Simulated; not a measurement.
# SiH2O (triplet): trial inputs and their diagnosis at a displaced geometry (v2)

3 inputs are run for SiH2O (triplet) as typed; the log has to tell whether the result can be used and what must change.

The runs use an electronic-structure code, Gaussian basis; the settings change from run to run.

38 further runs of the same task are left out: 14 for a known fault of the program, 11 that didn't finish, 13 set aside as unsound or not needed.

## Step 1: What is computed

The geometry is a PBE0/def2-TZVP stationary point (not a proven minimum) with its atoms shifted at random (size 0.100 Å).

4 atoms, charge 0, spin multiplicity 3.

Atoms are counted from 1 here; the program's logs count them from 0.

Bond lengths: Si1–O2 1.664 Å, Si1–H3 1.478 Å, O2–H4 1.103 Å. Angles: O2–Si1–H3 115.8°, Si1–O2–H4 105.4°.

## Step 2: Input 1

in.yaml

```yaml
crystal:
  periodic: [false, false, false]
  atoms:
    - {symbol: Si, position_ang: [0.084419, -0.097023, 0.593152]}
    - {symbol: O, position_ang: [-0.200326, 0.101797, -1.033937]}
    - {symbol: H, position_ang: [0.050735, 1.136465, 1.407393]}
    - {symbol: H, position_ang: [0.776833, -0.048839, -1.523072]}
basis:
  gaussian: {orbitals: STO-3G}
magnetization: {spin_polarized: false, initial_magnetization: 2}
correlation: {method: fic_mrcisd_q, electrons: outside_noble_gas, active_space: {window: {electrons: 4, orbitals: 4}, states: [{multiplicity: 3, weights: [1, 1]}], root: 5}}
accuracy: high
```

Launch:

```
$ dft run in.yaml --threads 1 --pin off --events-out ev --progress --plain --max-ram 2393MiB
```

The log of the run:

```text
Error: the active space averages no state 5, counted from zero
```

Wall time 0.03 s (1 thread of Arm Neoverse V1, shared host).

**Diagnosis.** The run was refused. The root asked for lies beyond the states averaged. Cure: average more states or name a lower root.

## Step 3: Input 2

in.yaml

```yaml
crystal:
  periodic: [false, false, false]
  atoms:
    - {symbol: Si, position_ang: [0.084419, -0.097023, 0.593152]}
    - {symbol: O, position_ang: [-0.200326, 0.101797, -1.033937]}
    - {symbol: H, position_ang: [0.050735, 1.136465, 1.407393]}
    - {symbol: H, position_ang: [0.776833, -0.048839, -1.523072]}
basis:
  gaussian: {orbitals: def2-SVP}
magnetization: {spin_polarized: false, initial_magnetization: 2}
correlation: {method: fic_mrcisd_q, electrons: valence, active_space: {window: {electrons: 40, orbitals: 30}}}
scf: {lower_state_search: full}
```

Same command.

The log of the run:

```text
Functional definition: HF
  name "HF"
  cite "Fock, Z. Phys. 61, 126 (1930) doi:10.1007/BF01340294"
  parent pbe
  exchange = exact_x
  correlation = 0
399 factors; integrals over basis functions are off by at most 1.5e-3 eV
mean field evaluation 1: about -9922.4351 eV, gradient 2.9e1 eV
mean field evaluation 2: about -9922.4361 eV, gradient 2.9e1 eV
mean field evaluation 4: about -9924.7128 eV, gradient 3.0e0 eV
mean field evaluation 8: about -9924.7897 eV, gradient 6.2e-4 eV
mean field evaluation 16: about -9870.4612 eV, gradient 8.5e1 eV
mean field evaluation 32: about -9924.7884 eV, gradient 1.7e-1 eV
mean field evaluation 64: about -9924.7897 eV, gradient 2.9e-5 eV
mean field evaluation 96: about -9924.7897 eV, gradient 8.0e-7 eV
mean field -9924.78966949 eV, -364.7292930898 hartree, gradient 1.7e-6 eV, S^2 2.000000; 5 other end points of the search recorded, 0 dependent functions left out
reference -9924.78966949 eV, -364.7292930898 hartree; 13, 11 occupied and 29, 31 virtual orbitals, 399 factors
Error: 40 electrons in 30 orbitals form no window around the highest filled level of the reference
```

It took 0.48 s on 1 thread of Arm Neoverse V1, shared host.

**Diagnosis.** The run stopped with an error. The active window can't be built from these electrons and orbitals. To mend it, choose counts that fit the spin, the electrons and the basis.

## Step 4: Input 3

in.yaml

```yaml
crystal:
  periodic: [false, false, false]
  atoms:
    - {symbol: Si, position_ang: [0.084419, -0.097023, 0.593152]}
    - {symbol: O, position_ang: [-0.200326, 0.101797, -1.033937]}
    - {symbol: H, position_ang: [0.050735, 1.136465, 1.407393]}
    - {symbol: H, position_ang: [0.776833, -0.048839, -1.523072]}
basis:
  gaussian: {orbitals: cc-pVDZ}
magnetization: {spin_polarized: false, initial_magnetization: 2}
hamiltonian: {xc: pbe}
correlation: {method: fic_mrcisd_q, electrons: outside_noble_gas, active_space: {window: {electrons: 4, orbitals: 4}}}
scf: {lower_state_search: light}
```

Same command.

The log of the run:

```text
Error: invalid value for `correlation.active_space`: it starts from restricted Hartree–Fock orbitals; set hamiltonian.xc: hf without magnetization.spin_polarized
```

Wall time 0.03 s (1 thread of Arm Neoverse V1, shared host).

**Diagnosis.** The run was refused. An active space is asked on a functional's orbitals. Cure: start from Hartree-Fock.

## Step 5: How the runs ended

| input | level | ended | cause | time |
| --- | --- | --- | --- | --- |
| 1 | MRCISD+Q(4,4)/STO-3G | refused | the root asked for lies beyond the states averaged | 0.03 s |
| 2 | MRCISD+Q(40,30)/def2-SVP | stopped by an error | the active window can't be built from these electrons and orbitals | 0.48 s |
| 3 | MRCISD+Q(4,4)/cc-pVDZ | refused | an active space is asked on a functional's orbitals | 0.03 s |

2 refused, 1 stopped by an error.
